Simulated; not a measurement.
# AlBH₂ (singlet): one geometry, many settings at distance B1–H3 = 3.255 Å

Aim: run AlBH₂ (singlet) at one geometry under a spread of methods and options, and see what each costs and gives.

Computed with an electronic-structure code, Gaussian basis. Level: the settings change from run to run.

12 further runs of the same task are left out: 7 that didn't finish, 5 set aside as unsound or not needed.

## 1. The geometry

The geometry derives from a PBE0/def2-TZVP stationary point (not a proven minimum). One bond is set to the value named and the two fragments are kept rigid.

4 atoms, charge 0, spin multiplicity 1.

Atoms are counted from 1 here; the program's logs count them from 0.

Bond lengths: B1–Al2 2.240 Å, B1–H4 1.206 Å. Angles: Al2–B1–H4 123.6°.

## 2. CCSD on UHF/STO-3G

in.yaml reads:

```yaml
crystal:
  periodic: [false, false, false]
  atoms:
    - {symbol: B, position_ang: [0.000000, -0.043234, 1.456107]}
    - {symbol: Al, position_ang: [0.000000, -0.043234, -0.784344]}
    - {symbol: H, position_ang: [0.000000, 2.669257, 3.255390]}
    - {symbol: H, position_ang: [0.000000, -1.048214, 2.122743]}
basis:
  gaussian: {orbitals: STO-3G}
magnetization: {spin_polarized: true, initial_magnetization: 0}
correlation: {method: ccsd, electrons: all}
output: {forces: true}
```

Launch:

```sh
dft run in.yaml --threads 1 --pin off --events-out ev --progress --plain --max-ram 2393MiB
```

Log, cut to the lines that bear on the results:

```text
Functional definition: HF
  name "HF"
  cite "Fock, Z. Phys. 61, 126 (1930) doi:10.1007/BF01340294"
  parent pbe
[...]
176 factors; integrals over basis functions are off by at most 1.4e-4 eV
[...]
mean field -7190.15982008 eV, -264.2334997225 hartree, gradient 1.3e-6 eV, S^2 1.035959; 15 other end points of the search recorded, 0 dependent functions left out
determinant -7190.15982008 eV, -264.2334997225 hartree, with singles and doubles -7192.26356111 eV, -264.3108107794 hartree
determinant -7189.65340446 eV, -264.2148892919 hartree, with singles and doubles -7191.74721563 eV, -264.2918354331 hartree
determinant -7187.65361871 eV, -264.1413985210 hartree, with singles and doubles -7189.43584092 eV, -264.2068939792 hartree
determinant -7187.34274613 eV, -264.1299741645 hartree, with singles and doubles -7190.38754916 eV, -264.2418686121 hartree
determinant -7190.15982008 eV, -264.2334997225 hartree, with singles and doubles -7192.26913037 eV, -264.3110154458 hartree
determinant -7189.65340446 eV, -264.2148892919 hartree, with singles and doubles -7191.78879205 eV, -264.2933633382 hartree
determinant -7185.39490863 eV, -264.0583924566 hartree, with singles and doubles -7191.06178471 eV, -264.2666463113 hartree
reference -7190.15982008 eV, -264.2334997225 hartree; 10, 10 occupied and 6, 6 virtual orbitals, 176 factors
second order -1.36885116 eV of doubles, -0.00000000 eV of singles
cycle   1  -2.10931004 eV  change    2.5e-7 eV  update   5.7e-6
[...]
cycle   3  -2.10931272 eV  change   -6.9e-8 eV  update   1.8e-7
[...]
Total energy: -7192.26913280 eV, -264.3110155351 hartree
Atom 0 at     0.000000    -0.043234     1.456107 Å, force    -0.000000    -0.092625    -1.527833 eV/Å
Atom 1 at     0.000000    -0.043234    -0.784344 Å, force     0.000000     0.082589     1.463539 eV/Å
Atom 2 at     0.000000     2.669257     3.255390 Å, force    -0.000000    -0.090967    -0.058308 eV/Å
Atom 3 at     0.000000    -1.048214     2.122743 Å, force     0.000000     0.101003     0.122602 eV/Å
Dipole moment:     0.000000     0.018931    -0.498094 e Å
```

Wall time 1.7 s (1 thread of Arm Neoverse V1, shared host).

From the report: ⟨S²⟩ of the determinant 1.036 (pure singlet: 0.00); correlation -2.1093 eV; T1 0.014; largest double amplitude 0.07. The determinant is far from a pure spin state, so its energy mixes those of several spin states (harmless only where they are near-degenerate, as at dissociation).

## 3. CCSD on RHF/6-31G

Edit in.yaml of step 2 so:

```diff
@@ -8,5 +8,5 @@
 basis:
-  gaussian: {orbitals: STO-3G}
-magnetization: {spin_polarized: true, initial_magnetization: 0}
-correlation: {method: ccsd, electrons: all}
-output: {forces: true}
+  gaussian: {orbitals: 6-31G}
+magnetization: {spin_polarized: false}
+correlation: {method: ccsd, electrons: outside_noble_gas, diis_vectors: 12}
+scf: {lower_state_search: off}
```

The command is unchanged.

Log, cut to the lines that bear on the results:

```text
Functional definition: HF
  name "HF"
  cite "Fock, Z. Phys. 61, 126 (1930) doi:10.1007/BF01340294"
  parent pbe
[...]
328 factors; integrals over basis functions are off by at most 2.6e-4 eV
[...]
mean field -7277.00694237 eV, -267.4250725997 hartree, gradient 2.0e-6 eV, S^2 0.000000; 0 other end points of the search recorded, 0 dependent functions left out
6 core orbitals not correlated: weight in the atoms' cores, before any rotation towards them, 1.000 or more for the frozen orbitals, at most 0.000 for the correlated occupied ones
reference -7277.00694237 eV, -267.4250725997 hartree; 4, 4 occupied and 16, 16 virtual orbitals, 328 factors
second order -3.01807014 eV of doubles, -0.00000000 eV of singles
cycle   1  -3.61170859 eV  change   -8.9e-1 eV  update   2.0e-1
[...]
cycle  17  -4.98213213 eV  change    4.0e-7 eV  update   3.6e-6
WARN: these amplitudes may be one of several solutions (largest doubles amplitude 0.56, level shift 1.32 eV)
Total energy: -7281.98907450 eV, -267.6081625785 hartree
Checks for a lower state left out: stability, starts, cluster_reference, orbital_swaps, neighbouring_geometries, increment
```

Run time: 0.21 s. Hardware: 1 thread of Arm Neoverse V1, shared host.

From the report: correlation -4.9821 eV; T1 0.091; largest double amplitude 0.56. The report flags that the cluster equations may have other roots.

## 4. MP2 on UHF/6-31G*

Edit in.yaml of step 3 so:

```diff
@@ -8,5 +8,5 @@
 basis:
-  gaussian: {orbitals: 6-31G}
-magnetization: {spin_polarized: false}
-correlation: {method: ccsd, electrons: outside_noble_gas, diis_vectors: 12}
-scf: {lower_state_search: off}
+  gaussian: {orbitals: "6-31G*"}
+magnetization: {spin_polarized: true, initial_magnetization: 0}
+correlation: {method: mp2, electrons: outside_noble_gas}
+output: {forces: true}
```

Same command.

Log, cut to the lines that bear on the results:

```text
Functional definition: HF
  name "HF"
  cite "Fock, Z. Phys. 61, 126 (1930) doi:10.1007/BF01340294"
  parent pbe
[...]
369 factors; integrals over basis functions are off by at most 1.1e-3 eV
[...]
mean field -7280.22605902 eV, -267.5433729546 hartree, gradient 2.6e-6 eV, S^2 1.389161; 29 other end points of the search recorded, 0 dependent functions left out
6 core orbitals not correlated: weight in the atoms' cores, before any rotation towards them, 1.000 or more for the frozen orbitals, at most 0.000 for the correlated occupied ones
reference -7280.22605902 eV, -267.5433729546 hartree; 4, 4 occupied and 28, 28 virtual orbitals, 369 factors
second order -2.29966241 eV of doubles, -0.00000000 eV of singles
[...]
WARN: the results are in doubt because the forces break the atoms' symmetry
Total energy: -7282.52572144 eV, -267.6278839895 hartree
Atom 0 at     0.000000    -0.043234     1.456107 Å, force     0.001145    -0.391768    -0.559837 eV/Å
Atom 1 at     0.000000    -0.043234    -0.784344 Å, force    -0.000347     0.225664     0.263992 eV/Å
Atom 2 at     0.000000     2.669257     3.255390 Å, force    -0.000215    -0.080658    -0.050812 eV/Å
Atom 3 at     0.000000    -1.048214     2.122743 Å, force    -0.000583     0.246761     0.346657 eV/Å
Dipole moment:     0.023481    -0.103181     0.074764 e Å
In doubt: the forces break the atoms' symmetry
```

Wall time 2.7 s (1 thread of Arm Neoverse V1, shared host).

From the report: ⟨S²⟩ of the determinant 1.389 (pure singlet: 0.00). The determinant is far from a pure spin state, so its energy mixes those of several spin states (harmless only where they are near-degenerate, as at dissociation). The program marks this result as in doubt; its last lines say why.

## 5. CISD/cc-pVDZ

Edit in.yaml of step 4 so:

```diff
@@ -8,5 +8,4 @@
 basis:
-  gaussian: {orbitals: "6-31G*"}
-magnetization: {spin_polarized: true, initial_magnetization: 0}
-correlation: {method: mp2, electrons: outside_noble_gas}
-output: {forces: true}
+  gaussian: {orbitals: cc-pVDZ}
+correlation: {active_space: {ras: {orbitals: [4, 0, 32], electrons: 8, max_holes: 2, max_particles: 2}, fixed_orbitals: true}}
+accuracy: high
```

Launched as before.

Log:

```text
Functional definition: HF
  name "HF"
  cite "Fock, Z. Phys. 61, 126 (1930) doi:10.1007/BF01340294"
  parent pbe
  exchange = exact_x
  correlation = 0
854 factors; integrals over basis functions are off by at most 3.6e-9 eV
mean field evaluation 1: about -7275.2333 eV, gradient 1.6e1 eV
mean field evaluation 2: about -7275.2340 eV, gradient 1.6e1 eV
mean field evaluation 4: about -7277.9574 eV, gradient 3.7e0 eV
mean field evaluation 8: about -7278.2136 eV, gradient 2.1e-1 eV
mean field evaluation 16: about -7258.4321 eV, gradient 1.4e1 eV
mean field evaluation 32: about -7277.0272 eV, gradient 6.3e0 eV
mean field evaluation 64: about -7277.4843 eV, gradient 5.8e0 eV
mean field -7278.21443930 eV, -267.4694472934 hartree, gradient 1.7e-8 eV, S^2 0.000000; 5 other end points of the search recorded, 0 dependent functions left out
reference -7278.21443930 eV, -267.4694472934 hartree; 10, 10 occupied and 32, 32 virtual orbitals, 854 factors
state -7283.21047560 eV, -267.6530482408 hartree
Total energy: -7283.21047560 eV, -267.6530482408 hartree
```

It took 1.1 s on 1 thread of Arm Neoverse V1, shared host.

From the report: 12,833 determinants.

## 6. MP2 on UHF/cc-pVDZ

Edit in.yaml of step 5 so:

```diff
@@ -8,4 +8,4 @@
 basis:
-  gaussian: {orbitals: cc-pVDZ}
-correlation: {active_space: {ras: {orbitals: [4, 0, 32], electrons: 8, max_holes: 2, max_particles: 2}, fixed_orbitals: true}}
-accuracy: high
+  gaussian: {orbitals: cc-pVDZ, point_charges: [{charge: 1.00, position_ang: [2.582, 0.159, -0.362]}]}
+magnetization: {spin_polarized: true, initial_magnetization: 0}
+correlation: {method: mp2, electrons: valence}
```

The command is unchanged.

Log, cut to the lines that bear on the results:

```text
Functional definition: HF
  name "HF"
  cite "Fock, Z. Phys. 61, 126 (1930) doi:10.1007/BF01340294"
  parent pbe
[...]
401 factors; integrals over basis functions are off by at most 6.6e-4 eV
[...]
mean field -7281.81891479 eV, -267.6019093243 hartree, gradient 8.2e-6 eV, S^2 1.602575; 15 other end points of the search recorded, 0 dependent functions left out
6 core orbitals not correlated: weight in the atoms' cores, before any rotation towards them, 1.000 or more for the frozen orbitals, at most 0.000 for the correlated occupied ones
reference -7281.81891479 eV, -267.6019093243 hartree; 4, 4 occupied and 32, 32 virtual orbitals, 401 factors
second order -2.45622027 eV of doubles, -0.00000000 eV of singles
Total energy: -7284.27513505 eV, -267.6921737542 hartree
```

Run time: 1.2 s. Hardware: 1 thread of Arm Neoverse V1, shared host.

From the report: ⟨S²⟩ of the determinant 1.603 (pure singlet: 0.00). The determinant is far from a pure spin state, so its energy mixes those of several spin states (harmless only where they are near-degenerate, as at dissociation).

(Continued in part 2 of 2.)
